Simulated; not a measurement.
# AlBH2 (triplet): correlated methods under varied settings

Aim: run AlBH2 (triplet) at one geometry under a spread of methods and options, and see what each costs and gives.

Method: the settings change from run to run; program: unnamed code, Gaussian basis.

9 further runs of the same task are left out: 2 that didn't finish, 7 set aside as unsound or not needed.

### Step 1. The geometry

The geometry is a PBE0/def2-TZVP stationary point (not a proven minimum) of the parent state, kept for this charge and spin.

4 atoms, charge 0, spin multiplicity 3.

Atoms are counted from 1 here; the program's logs count them from 0.

Bond lengths: B1–Al2 2.320 Å, Al2–H3 1.598 Å, Al2–H4 1.598 Å. Angles: B1–Al2–H3 121.2°, B1–Al2–H4 121.2°, H3–Al2–H4 117.7°.

### Step 2. MRCISD+Q(2,4)/6-31G

in.yaml

```yaml
crystal:
  periodic: [false, false, false]
  atoms:
    - {symbol: B, position_ang: [0.000000, 0.000000, 1.731547]}
    - {symbol: Al, position_ang: [0.000000, 0.000000, -0.588094]}
    - {symbol: H, position_ang: [0.000000, -1.367107, -1.414802]}
    - {symbol: H, position_ang: [0.000000, 1.367107, -1.414802]}
basis:
  gaussian: {orbitals: 6-31G}
magnetization: {spin_polarized: false, initial_magnetization: 2}
correlation: {method: fic_mrcisd_q, electrons: valence, active_space: {window: {electrons: 2, orbitals: 4}, states: [{multiplicity: 3, weights: [1, 1, 0.5]}], root: 0}}
```

On the command line:

```
> dft run in.yaml --threads 1 --pin off --events-out ev --progress --plain --max-ram 2393MiB
```

Log (excerpt; [...] marks lines left out):

```text
Functional definition: HF
  name "HF"
  cite "Fock, Z. Phys. 61, 126 (1930) doi:10.1007/BF01340294"
  parent pbe
[...]
573 factors; integrals over basis functions are off by at most 1.1e-7 eV
[...]
mean field -7280.86510162 eV, -267.5668573371 hartree, gradient 8.2e-6 eV, S^2 2.000000; 6 other end points of the search recorded, 0 dependent functions left out
reference -7280.86510162 eV, -267.5668573371 hartree; 11, 9 occupied and 15, 17 virtual orbitals, 573 factors
state -7280.83405261 eV, -267.5657163067 hartree
state -7280.52728174 eV, -267.5544426853 hartree
state -7278.48117448 eV, -267.4792496306 hartree
contracted CI cycle   1: correlation 0.00000000 eV, 0.0000000000 hartree, residual 8.95e0 eV
contracted CI cycle   2: correlation -2.10989918 eV, -0.0775373649 hartree, residual 1.92e0 eV
contracted CI cycle   3: correlation -2.24856801 eV, -0.0826333503 hartree, residual 6.79e-1 eV
contracted CI cycle   4: correlation -2.26338335 eV, -0.0831778039 hartree, residual 2.21e-1 eV
contracted CI cycle   5: correlation -2.26516143 eV, -0.0832431471 hartree, residual 9.79e-2 eV
contracted CI cycle   6: correlation -2.26555585 eV, -0.0832576420 hartree, residual 3.96e-2 eV
contracted CI cycle   7: correlation -2.26560977 eV, -0.0832596232 hartree, residual 1.50e-2 eV
contracted CI cycle   8: correlation -2.26561631 eV, -0.0832598639 hartree, residual 5.71e-3 eV
[...]
contracted CI cycle   7: correlation -2.16642716 eV, -0.0796147299 hartree, residual 9.42e-3 eV
contracted CI cycle   8: correlation -2.16642951 eV, -0.0796148161 hartree, residual 3.48e-3 eV
contracted CI cycle   9: correlation -2.16642986 eV, -0.0796148287 hartree, residual 1.15e-3 eV
state -7280.52728174 eV, -267.5544426853 hartree; corrected -7282.85816369 eV, -267.6401010171 hartree
contracted CI cycle   1: correlation 0.00000000 eV, 0.0000000000 hartree, residual 9.09e0 eV
contracted CI cycle   2: correlation -2.45603005 eV, -0.0902574396 hartree, residual 2.26e0 eV
contracted CI cycle   3: correlation -2.67136415 eV, -0.0981708218 hartree, residual 9.47e-1 eV
contracted CI cycle   4: correlation -2.70471076 eV, -0.0993962873 hartree, residual 2.84e-1 eV
contracted CI cycle   5: correlation -2.70834763 eV, -0.0995299395 hartree, residual 1.27e-1 eV
contracted CI cycle   6: correlation -2.70895930 eV, -0.0995524180 hartree, residual 5.65e-2 eV
contracted CI cycle   7: correlation -2.70908985 eV, -0.0995572159 hartree, residual 2.68e-2 eV
contracted CI cycle   8: correlation -2.70912017 eV, -0.0995583300 hartree, residual 1.06e-2 eV
contracted CI cycle   9: correlation -2.70912367 eV, -0.0995584587 hartree, residual 4.68e-3 eV
contracted CI cycle  10: correlation -2.70912423 eV, -0.0995584792 hartree, residual 1.82e-3 eV
contracted CI cycle  11: correlation -2.70912433 eV, -0.0995584828 hartree, residual 6.22e-4 eV
contracted CI cycle  12: correlation -2.70912434 eV, -0.0995584833 hartree, residual 2.35e-4 eV
state -7278.48117448 eV, -267.4792496306 hartree; corrected -7281.61215014 eV, -267.5943108638 hartree
Total energy: -7283.29682787 eV, -267.6562216284 hartree
```

Wall time 4.4 s (1 thread of Arm Neoverse N1, shared host).

From the report: 4 determinants; active occupations (of the averaged states) 0.80, 0.60, 0.60, 0.00.

### Step 3. CCSD(T)/6-31G

in.yaml, as its differences from that of step 2:

```diff
@@ -10,2 +10,4 @@
 magnetization: {spin_polarized: false, initial_magnetization: 2}
-correlation: {method: fic_mrcisd_q, electrons: valence, active_space: {window: {electrons: 2, orbitals: 4}, states: [{multiplicity: 3, weights: [1, 1, 0.5]}], root: 0}}
+hamiltonian: {xc: {name: B3LYP}}
+correlation: {method: ccsd_t, electrons: valence}
+accuracy: high
```

Launched as before.

Log (excerpt; [...] marks lines left out):

```text
Functional definition: B3LYP
  name "B3LYP"
  cite "Stephens, Devlin, Chabalowski & Frisch, J. Phys. Chem. 98, 11623 (1994) doi:10.1021/j100096a001"
  cite "Becke, Phys. Rev. A 38, 3098 (1988) doi:10.1103/PhysRevA.38.3098"
  cite "Lee, Yang & Parr, Phys. Rev. B 37, 785 (1988) doi:10.1103/PhysRevB.37.785"
  cite "Vosko, Wilk & Nusair, Can. J. Phys. 58, 1200 (1980) doi:10.1139/p80-159"
[...]
601 factors; integrals over basis functions are off by at most 3.2e-9 eV
[...]
mean field -7300.18331645 eV, -268.2767886374 hartree, gradient 3.3e-8 eV, S^2 2.000000; 2 other end points of the search recorded, 0 dependent functions left out
[...]
6 core orbitals not correlated: weight in the atoms' cores, before any rotation towards them, 1.000 or more for the frozen orbitals, at most 0.000 for the correlated occupied ones
reference -7280.46302164 eV, -267.5520811701 hartree; 5, 3 occupied and 15, 17 virtual orbitals, 601 factors
second order -1.83174257 eV of doubles, -0.20536680 eV of singles
cycle   1  -2.45733331 eV  change   -4.2e-1 eV  update   6.5e-2
[...]
cycle  24  -2.70120423 eV  change   6.9e-10 eV  update  7.4e-10
perturbative correction -0.06456141 eV, -0.0023725880 hartree
Total energy: -7283.22878728 eV, -267.6537211827 hartree
```

It took 7 s on 1 thread of Arm Neoverse N1, shared host.

From the report: correlation -2.7658 eV; T1 0.024; largest double amplitude 0.08. The orbitals are Kohn-Sham ones, so correlation energy and T1 don't compare with those on Hartree-Fock orbitals.

### Step 4. BCCD(T) on ROHF/def2-SVP

in.yaml, as its differences from that of step 3:

```diff
@@ -8,6 +8,6 @@
 basis:
-  gaussian: {orbitals: 6-31G}
+  gaussian: {orbitals: def2-SVP, fitting: {mean_field: def2-universal-jkfit}}
 magnetization: {spin_polarized: false, initial_magnetization: 2}
-hamiltonian: {xc: {name: B3LYP}}
-correlation: {method: ccsd_t, electrons: valence}
-accuracy: high
+correlation: {method: bccd_t, electrons: outside_noble_gas}
+scf: {lower_state_search: off}
+output: {forces: true}
```

Same command.

Log (excerpt; [...] marks lines left out):

```text
Functional definition: HF
  name "HF"
  cite "Fock, Z. Phys. 61, 126 (1930) doi:10.1007/BF01340294"
  parent pbe
[...]
239 factors; integrals over basis functions are off by at most 4.1e-1 eV
[...]
mean field -7279.36158578 eV, -267.5116041489 hartree, gradient 2.3e-6 eV, S^2 2.000000; 0 other end points of the search recorded, 0 dependent functions left out
6 core orbitals not correlated: weight in the atoms' cores, before any rotation towards them, 1.000 or more for the frozen orbitals, at most 0.000 for the correlated occupied ones
reference -7279.36158578 eV, -267.5116041489 hartree; 5, 3 occupied and 31, 33 virtual orbitals, 239 factors
second order -2.69728119 eV of doubles, -0.03512803 eV of singles
cycle   1  -3.35036750 eV  change   -6.2e-1 eV  update   7.0e-2
[...]
cycle  17  -3.65864913 eV  change   -1.0e-7 eV  update   7.8e-8
perturbative correction -0.09857209 eV, -0.0036224574 hartree
[...]
Total energy: -7283.11880700 eV, -267.6496794819 hartree
Atom 0 at     0.000000     0.000000     1.731547 Å, force     0.000000     0.000000    -1.731441 eV/Å
Atom 1 at     0.000000     0.000000    -0.588094 Å, force     0.000000    -0.000000     1.073367 eV/Å
Atom 2 at     0.000000    -1.367107    -1.414802 Å, force    -0.000000     0.107889     0.329037 eV/Å
Atom 3 at     0.000000     1.367107    -1.414802 Å, force     0.000000    -0.107889     0.329037 eV/Å
Dipole moment:     0.000000     0.000000    -0.068363 e Å
Checks for a lower state left out: starts, cluster_reference, orbital_swaps, neighbouring_geometries, increment
```

It took 3.5 s on 1 thread of Arm Neoverse N1, shared host.

From the report: correlation -3.7572 eV; largest double amplitude 0.07.

### Step 5. CASSCF(2,8)/6-31G

in.yaml

```yaml
crystal:
  periodic: [false, false, false]
  atoms:
    - {symbol: B, position_ang: [0.000000, 0.000000, 1.731547]}
    - {symbol: Al, position_ang: [0.000000, 0.000000, -0.588094]}
    - {symbol: H, position_ang: [0.000000, -1.367107, -1.414802]}
    - {symbol: H, position_ang: [0.000000, 1.367107, -1.414802]}
basis:
  gaussian: {orbitals: 6-31G}
magnetization: {spin_polarized: false, initial_magnetization: 2}
correlation: {active_space: {window: {electrons: 2, orbitals: 8}}}
scf: {lower_state_search: light}
```

The command is unchanged.

Log:

```text
Functional definition: HF
  name "HF"
  cite "Fock, Z. Phys. 61, 126 (1930) doi:10.1007/BF01340294"
  parent pbe
  exchange = exact_x
  correlation = 0
328 factors; integrals over basis functions are off by at most 1.5e-4 eV
mean field evaluation 1: about -7278.6775 eV, gradient 9.4e0 eV
mean field evaluation 2: about -7278.7103 eV, gradient 9.4e0 eV
mean field evaluation 4: about -7280.5204 eV, gradient 2.6e0 eV
mean field evaluation 8: about -7280.8534 eV, gradient 6.6e-1 eV
mean field evaluation 16: about -7280.8650 eV, gradient 5.2e-6 eV
mean field evaluation 32: about -7280.7244 eV, gradient 3.4e-1 eV
mean field evaluation 64: about -7280.5803 eV, gradient 1.3e-6 eV
mean field -7280.86500461 eV, -267.5668537719 hartree, gradient 5.2e-6 eV, S^2 2.000000; 6 other end points of the search recorded, 0 dependent functions left out
reference -7280.86500461 eV, -267.5668537719 hartree; 11, 9 occupied and 15, 17 virtual orbitals, 328 factors
state -7280.97793415 eV, -267.5710038559 hartree
the orbitals are reached from a further start. From the first start the search ends at -7280.97780820 eV, -267.5709992273 hartree
Total energy: -7280.97793415 eV, -267.5710038559 hartree
```

Run time: 6 s. Hardware: 1 thread of Arm Neoverse N1, shared host.

From the report: 64 determinants; active occupations 0.99, 0.99, 0.00, 0.00, 0.00, 0.00, 0.00, 0.00.

### Step 6. NEVPT2(6,8)/6-31G

in.yaml, as its differences from that of step 5:

```diff
@@ -10,3 +10,4 @@
 magnetization: {spin_polarized: false, initial_magnetization: 2}
-correlation: {active_space: {window: {electrons: 2, orbitals: 8}}}
-scf: {lower_state_search: light}
+correlation: {method: sc_nevpt2, electrons: outside_noble_gas, active_space: {window: {electrons: 6, orbitals: 8}}}
+accuracy: high
+output: {forces: true}
```

Same command.

Log (excerpt; [...] marks lines left out):

```text
Functional definition: HF
  name "HF"
  cite "Fock, Z. Phys. 61, 126 (1930) doi:10.1007/BF01340294"
  parent pbe
[...]
601 factors; integrals over basis functions are off by at most 3.2e-9 eV
[...]
mean field -7280.86510164 eV, -267.5668573377 hartree, gradient 7.7e-8 eV, S^2 2.000000; 6 other end points of the search recorded, 0 dependent functions left out
reference -7280.86510164 eV, -267.5668573377 hartree; 11, 9 occupied and 15, 17 virtual orbitals, 601 factors
state -7282.22104629 eV, -267.6166873844 hartree
state -7282.22104629 eV, -267.6166873844 hartree; corrected -7282.93908195 eV, -267.6430747081 hartree
[...]
WARN: the results are in doubt because the forces break the atoms' symmetry
Total energy: -7282.93908195 eV, -267.6430747081 hartree
Atom 0 at     0.000000     0.000000     1.731547 Å, force     0.000000    -0.009723    -1.265138 eV/Å
Atom 1 at     0.000000     0.000000    -0.588094 Å, force    -0.000000    -0.168577     1.174947 eV/Å
Atom 2 at     0.000000    -1.367107    -1.414802 Å, force     0.000000    -0.244089     0.107255 eV/Å
Atom 3 at     0.000000     1.367107    -1.414802 Å, force    -0.000000     0.422390    -0.017064 eV/Å
Dipole moment:     0.000000     0.020093     0.087849 e Å
In doubt: the forces break the atoms' symmetry
```

Run time: 18 s. Hardware: 1 thread of Arm Neoverse N1, shared host.

From the report: 1,560 determinants; active occupations 1.97, 1.93, 0.99, 0.99, 0.04, 0.03, 0.02, 0.02. Mind the lines of doubt at the end of the log.

### Step 7. All runs side by side

Where basis and cores are those of an earlier FCI/6-31G run (-7283.3189 eV), and the state is the same kind, the miss against it is given. † marks a result that the program doubts.

```csv
level,correlated,functions,energy (eV),from FCI (meV),time
"MRCISD+Q(2,4)/6-31G (lowest root of an average)",valence,26,-7283.2968,,4.4 s
CCSD(T)/6-31G (on B3LYP orbitals),valence,26,-7283.2288,90.2,7 s
BCCD(T) on ROHF/def2-SVP,outside noble gas,42,-7283.1188,,3.5 s
"CASSCF(2,8)/6-31G",,26,-7280.9779,2341.0,6 s
"NEVPT2(6,8)/6-31G †",outside noble gas,26,-7282.9391,379.9,18 s
```

### Step 8. Summary of results

```
quantity                            value
    runs                                5
quickest  BCCD(T) on ROHF/def2-SVP, 3.5 s
 slowest        NEVPT2(6,8)/6-31G †, 18 s
```

In words: Total energies in different bases, with other cores or another treatment of relativity can't be set against each other. NEVPT2(6,8)/6-31G † took 5 times as long as BCCD(T) on ROHF/def2-SVP; the jobs differ in more than the method. Among the correlated runs with a miss given, it spans +90 to +380 meV. Hartree-Fock, CASSCF and CASCI lack dynamic correlation by design. Cores frozen from Kohn-Sham orbitals shift the total energy.
